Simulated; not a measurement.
**SiH4 (singlet): one geometry, many settings at distance Si1–H5 = 1.610 Å**

Aim: run SiH4 (singlet) at one geometry under a spread of methods and options, and see what each costs and gives.

The runs use an electronic-structure code, Gaussian basis; the settings change from run to run.

22 further runs of the same task are left out: 18 that didn't finish, 4 set aside as unsound or not needed.

### Step 1. The system

The geometry derives from a PBE0/def2-TZVP stationary point (not a proven minimum). One bond is set to the value named and the two fragments are kept rigid.

5 atoms, charge 0, spin multiplicity 1.

Atoms are counted from 1 here; the program's logs count them from 0.

Bond lengths: Si1–H2 1.485 Å, Si1–H3 1.485 Å, Si1–H4 1.485 Å, Si1–H5 1.610 Å. Angles: H2–Si1–H3 109.5°, H2–Si1–H4 109.5°, H2–Si1–H5 109.5°, H3–Si1–H4 109.5°, H3–Si1–H5 109.5°, H4–Si1–H5 109.5°.

### Step 2. BCCD(T) on RHF/aug-cc-pVDZ

in.yaml

```yaml
crystal:
  periodic: [false, false, false]
  atoms:
    - {symbol: Si, position_ang: [-0.002275, 0.002279, 0.002261]}
    - {symbol: H, position_ang: [0.853575, 0.861024, 0.859091]}
    - {symbol: H, position_ang: [-0.861828, -0.852142, 0.859707]}
    - {symbol: H, position_ang: [-0.857003, 0.857813, -0.858890]}
    - {symbol: H, position_ang: [0.928655, -0.930200, -0.922915]}
basis:
  gaussian: {orbitals: aug-cc-pVDZ, fitting: {mean_field: def2-universal-jkfit}, point_charges: [{charge: 1.00, position_ang: [5.631, -0.222, 0.664]}]}
magnetization: {spin_polarized: false}
correlation: {method: bccd_t, electrons: valence}
```

Launch:

```
$ dft run in.yaml --threads 1 --pin off --events-out ev --progress --plain --max-ram 2393MiB
```

Standard output:

```text
Functional definition: HF
  name "HF"
  cite "Fock, Z. Phys. 61, 126 (1930) doi:10.1007/BF01340294"
  parent pbe
  exchange = exact_x
  correlation = 0
200 factors; integrals over basis functions are off by at most 4.1e-1 eV
mean field evaluation 1: about -7924.4519 eV, gradient 9.4e0 eV
mean field evaluation 2: about -7924.9971 eV, gradient 2.7e0 eV
mean field evaluation 4: about -7925.0543 eV, gradient 2.8e-1 eV
mean field evaluation 8: about -7924.4519 eV, gradient 9.4e0 eV
mean field -7925.05500190 eV, -291.2403995247 hartree, gradient 1.3e-6 eV, S^2 0.000000; 0 other end points of the search recorded, 0 dependent functions left out
5 core orbitals not correlated: weight in the atoms' cores, before any rotation towards them, 1.000 or more for the frozen orbitals, at most 0.000 for the correlated occupied ones
reference -7925.05500190 eV, -291.2403995247 hartree; 4, 4 occupied and 54, 54 virtual orbitals, 200 factors
second order -3.30594043 eV of doubles, -0.00000000 eV of singles
cycle   1  -3.96238788 eV  change   -6.6e-1 eV  update   5.8e-2
cycle   2  -4.19002772 eV  change   -2.3e-1 eV  update   2.0e-2
cycle   3  -4.19251734 eV  change   -2.5e-3 eV  update   4.4e-3
cycle   4  -4.19052607 eV  change    2.0e-3 eV  update   1.4e-3
cycle   5  -4.19012020 eV  change    4.1e-4 eV  update   4.2e-4
cycle   6  -4.19000910 eV  change    1.1e-4 eV  update   8.9e-5
cycle   7  -4.19001617 eV  change   -7.1e-6 eV  update   2.2e-5
cycle   8  -4.19002378 eV  change   -7.6e-6 eV  update   5.8e-6
perturbative correction -0.08477452 eV, -0.0031154062 hartree
Total energy: -7929.32980020 eV, -291.3974954647 hartree
```

It took 0.46 s on 1 thread of Arm Neoverse V1, shared host.

From the report: correlation -4.2748 eV; largest double amplitude 0.03.

### Step 3. NEVPT4(SD)(12,7)/6-31G

Edit in.yaml of step 2 so:

```diff
@@ -9,4 +9,5 @@
 basis:
-  gaussian: {orbitals: aug-cc-pVDZ, fitting: {mean_field: def2-universal-jkfit}, point_charges: [{charge: 1.00, position_ang: [5.631, -0.222, 0.664]}]}
-magnetization: {spin_polarized: false}
-correlation: {method: bccd_t, electrons: valence}
+  gaussian: {orbitals: 6-31G}
+correlation: {method: fic_nevpt4_sd, electrons: all, active_space: {window: {electrons: 12, orbitals: 7}}}
+accuracy: high
+scf: {lower_state_search: off}
```

Launched as before.

Standard output:

```text
Functional definition: HF
  name "HF"
  cite "Fock, Z. Phys. 61, 126 (1930) doi:10.1007/BF01340294"
  parent pbe
  exchange = exact_x
  correlation = 0
these checks for a lower state are left out or cut short: stability, starts, cluster_reference, orbital_swaps, neighbouring_geometries, increment
482 factors; integrals over basis functions are off by at most 2.9e-9 eV
mean field evaluation 1: about -7922.8355 eV, gradient 7.2e0 eV
mean field evaluation 2: about -7922.8384 eV, gradient 7.2e0 eV
mean field evaluation 4: about -7923.1345 eV, gradient 1.8e-1 eV
mean field evaluation 8: about -7923.1348 eV, gradient 2.9e-4 eV
mean field -7923.13483542 eV, -291.1698347079 hartree, gradient 9.1e-9 eV, S^2 0.000000; 0 other end points of the search recorded, 0 dependent functions left out
reference -7923.13483542 eV, -291.1698347079 hartree; 9, 9 occupied and 12, 12 virtual orbitals, 482 factors
state -7923.60780633 eV, -291.1872160682 hartree
state -7923.60780633 eV, -291.1872160682 hartree; corrected -7925.45441548 eV, -291.2550777030 hartree
WARN: 4 active orbitals are nearly empty or full. The corrections depend on them more than the energy does, and are more stable in an active space without them
Total energy: -7925.45441548 eV, -291.2550777030 hartree
Checks for a lower state left out: stability, starts, cluster_reference, orbital_swaps, neighbouring_geometries, increment
```

It took 0.85 s on 1 thread of Arm Neoverse V1, shared host.

From the report: 37 determinants; active occupations 2.00, 2.00, 2.00, 2.00, 2.00, 1.97, 0.03. The report marks this result as in doubt.

### Step 4. CCSD(T) on RHF/6-31G

Edit in.yaml of step 3 so:

```diff
@@ -10,4 +10,4 @@
   gaussian: {orbitals: 6-31G}
-correlation: {method: fic_nevpt4_sd, electrons: all, active_space: {window: {electrons: 12, orbitals: 7}}}
+magnetization: {spin_polarized: false}
+correlation: {method: ccsd_t, electrons: outside_noble_gas}
 accuracy: high
-scf: {lower_state_search: off}
```

Launched as before.

Standard output:

```text
Functional definition: HF
  name "HF"
  cite "Fock, Z. Phys. 61, 126 (1930) doi:10.1007/BF01340294"
  parent pbe
  exchange = exact_x
  correlation = 0
482 factors; integrals over basis functions are off by at most 2.9e-9 eV
mean field evaluation 1: about -7922.8355 eV, gradient 7.2e0 eV
mean field evaluation 2: about -7922.8384 eV, gradient 7.2e0 eV
mean field evaluation 4: about -7923.1345 eV, gradient 1.8e-1 eV
mean field evaluation 8: about -7923.1348 eV, gradient 2.9e-4 eV
mean field evaluation 16: about -7923.1306 eV, gradient 3.1e-2 eV
mean field -7923.13483542 eV, -291.1698347079 hartree, gradient 9.1e-9 eV, S^2 0.000000; 0 other end points of the search recorded, 0 dependent functions left out
5 core orbitals not correlated: weight in the atoms' cores, before any rotation towards them, 1.000 or more for the frozen orbitals, at most 0.000 for the correlated occupied ones
reference -7923.13483542 eV, -291.1698347079 hartree; 4, 4 occupied and 12, 12 virtual orbitals, 482 factors
second order -1.70456195 eV of doubles, -0.00000000 eV of singles
cycle   1  -2.14509160 eV  change   -4.4e-1 eV  update   5.4e-2
cycle   2  -2.36112492 eV  change   -2.2e-1 eV  update   2.2e-2
cycle   3  -2.36517123 eV  change   -4.0e-3 eV  update   3.7e-3
cycle   4  -2.36592062 eV  change   -7.5e-4 eV  update   8.4e-4
cycle   5  -2.36592405 eV  change   -3.4e-6 eV  update   2.4e-4
cycle   6  -2.36591022 eV  change    1.4e-5 eV  update   5.1e-5
cycle   7  -2.36595313 eV  change   -4.3e-5 eV  update   1.1e-5
cycle   8  -2.36594778 eV  change    5.3e-6 eV  update   2.3e-6
cycle   9  -2.36594789 eV  change   -1.1e-7 eV  update   4.6e-7
cycle  10  -2.36594805 eV  change   -1.7e-7 eV  update   1.0e-7
cycle  11  -2.36594812 eV  change   -6.1e-8 eV  update   3.3e-8
cycle  12  -2.36594812 eV  change   -4.8e-9 eV  update   1.4e-8
cycle  13  -2.36594780 eV  change    3.2e-7 eV  update   6.0e-8
cycle  14  -2.36594768 eV  change    1.3e-7 eV  update   1.9e-8
cycle  15  -2.36594767 eV  change    3.5e-9 eV  update   4.2e-9
cycle  16  -2.36594767 eV  change   -1.6e-9 eV  update   1.0e-9
cycle  17  -2.36594767 eV  change  -2.7e-10 eV  update  2.4e-10
perturbative correction -0.02435032 eV, -0.0008948576 hartree
Total energy: -7925.52513341 eV, -291.2576765388 hartree
```

Wall time 0.3 s (1 thread of Arm Neoverse V1, shared host).

From the report: correlation -2.3903 eV; T1 0.008; largest double amplitude 0.06.

### Step 5. CCSDT(Q) on UHF/6-31G

Edit in.yaml of step 4 so:

```diff
@@ -10,4 +10,4 @@
   gaussian: {orbitals: 6-31G}
-magnetization: {spin_polarized: false}
-correlation: {method: ccsd_t, electrons: outside_noble_gas}
-accuracy: high
+magnetization: {spin_polarized: true, initial_magnetization: 0}
+correlation: {method: ccsdt_q, electrons: outside_noble_gas, diis_vectors: 1}
+scf: {lower_state_search: full}
```

Launched as before.

Standard output:

```text
Functional definition: HF
  name "HF"
  cite "Fock, Z. Phys. 61, 126 (1930) doi:10.1007/BF01340294"
  parent pbe
  exchange = exact_x
  correlation = 0
462 factors; integrals over basis functions are off by at most 2.8e-8 eV
mean field evaluation 1: about -7922.8357 eV, gradient 5.1e0 eV
mean field evaluation 2: about -7922.8384 eV, gradient 5.1e0 eV
mean field evaluation 4: about -7923.1346 eV, gradient 1.3e-1 eV
mean field evaluation 8: about -7923.1348 eV, gradient 3.2e-6 eV
mean field -7923.13483541 eV, -291.1698347075 hartree, gradient 3.2e-6 eV, S^2 0.000000; 0 other end points of the search recorded, 0 dependent functions left out
5 core orbitals not correlated: weight in the atoms' cores, before any rotation towards them, 1.000 or more for the frozen orbitals, at most 0.000 for the correlated occupied ones
reference -7923.13483541 eV, -291.1698347075 hartree; 4, 4 occupied and 12, 12 virtual orbitals, 462 factors
second order -1.70456197 eV of doubles, -0.00000000 eV of singles
cycle   1  -2.14509126 eV  change   -4.4e-1 eV  update   5.6e-2
cycle   2  -2.38852987 eV  change   -2.4e-1 eV  update   2.4e-2
cycle   3  -2.39966975 eV  change   -1.1e-2 eV  update   4.4e-3
cycle   4  -2.40122781 eV  change   -1.6e-3 eV  update   1.6e-3
cycle   5  -2.40019130 eV  change    1.0e-3 eV  update   4.2e-4
cycle   6  -2.39955962 eV  change    6.3e-4 eV  update   1.5e-4
cycle   7  -2.39928839 eV  change    2.7e-4 eV  update   6.0e-5
cycle   8  -2.39920452 eV  change    8.4e-5 eV  update   2.5e-5
cycle   9  -2.39918154 eV  change    2.3e-5 eV  update   9.4e-6
cycle  10  -2.39918014 eV  change    1.4e-6 eV  update   3.4e-6
cycle  11  -2.39918099 eV  change   -8.5e-7 eV  update   1.4e-6
cycle  12  -2.39918172 eV  change   -7.3e-7 eV  update   5.9e-7
cycle  13  -2.39918191 eV  change   -1.9e-7 eV  update   2.2e-7
perturbative correction -0.00079866 eV, -0.0000293503 hartree
Total energy: -7925.53481598 eV, -291.2580323669 hartree
```

Wall time 2.2 s (1 thread of Arm Neoverse V1, shared host).

From the report: ⟨S²⟩ of the determinant 0.000 (pure singlet: 0.00); correlation -2.4000 eV; T1 0.008; largest double amplitude 0.06.

### Step 6. MRCISD+Q(2,4)/6-31G

Edit in.yaml of step 5 so:

```diff
@@ -9,5 +9,5 @@
 basis:
-  gaussian: {orbitals: 6-31G}
-magnetization: {spin_polarized: true, initial_magnetization: 0}
-correlation: {method: ccsdt_q, electrons: outside_noble_gas, diis_vectors: 1}
-scf: {lower_state_search: full}
+  gaussian: {orbitals: 6-31G, point_charges: [{charge: -1.00, position_ang: [4.176, -0.490, -0.232]}]}
+hamiltonian: {pseudopotentials: {relativity: scalar}}
+correlation: {method: fic_mrcisd_q, electrons: all, active_space: {window: {electrons: 2, orbitals: 4}}}
+scf: {lower_state_search: off}
```

The command is unchanged.

Standard output:

```text
Functional definition: HF
  name "HF"
  cite "Fock, Z. Phys. 61, 126 (1930) doi:10.1007/BF01340294"
  parent pbe
  exchange = exact_x
  correlation = 0
these checks for a lower state are left out or cut short: stability, starts, cluster_reference, orbital_swaps, neighbouring_geometries, increment
271 factors; integrals over basis functions are off by at most 1.6e-4 eV
mean field evaluation 1: about -7937.7080 eV, gradient 7.2e0 eV
mean field evaluation 2: about -7937.7105 eV, gradient 7.2e0 eV
mean field evaluation 4: about -7938.0070 eV, gradient 1.8e-1 eV
mean field evaluation 8: about -7938.0074 eV, gradient 2.8e-4 eV
mean field -7938.00737457 eV, -291.7163904407 hartree, gradient 1.5e-6 eV, S^2 0.000000; 0 other end points of the search recorded, 0 dependent functions left out
reference -7938.00737457 eV, -291.7163904407 hartree; 9, 9 occupied and 12, 12 virtual orbitals, 271 factors
state -7938.54596585 eV, -291.7361833052 hartree
contracted CI cycle   1: correlation 0.00000000 eV, 0.0000000000 hartree, residual 1.03e1 eV
contracted CI cycle   2: correlation -1.80074493 eV, -0.0661761557 hartree, residual 2.21e0 eV
contracted CI cycle   3: correlation -1.87002353 eV, -0.0687220972 hartree, residual 6.10e-1 eV
contracted CI cycle   4: correlation -1.87492027 eV, -0.0689020492 hartree, residual 1.35e-1 eV
contracted CI cycle   5: correlation -1.87524443 eV, -0.0689139618 hartree, residual 4.39e-2 eV
contracted CI cycle   6: correlation -1.87527746 eV, -0.0689151756 hartree, residual 1.45e-2 eV
contracted CI cycle   7: correlation -1.87528086 eV, -0.0689153006 hartree, residual 3.98e-3 eV
contracted CI cycle   8: correlation -1.87528113 eV, -0.0689153105 hartree, residual 1.22e-3 eV
state -7938.54596585 eV, -291.7361833052 hartree; corrected -7940.50899390 eV, -291.8083232554 hartree
Total energy: -7940.50899390 eV, -291.8083232554 hartree
Relativity: scalar
Checks for a lower state left out: stability, starts, cluster_reference, orbital_swaps, neighbouring_geometries, increment
```

Wall time 0.58 s (1 thread of Arm Neoverse V1, shared host).

From the report: 16 determinants; active occupations 1.97, 0.03, 0.00, 0.00.

(Continued in part 2 of 2.)
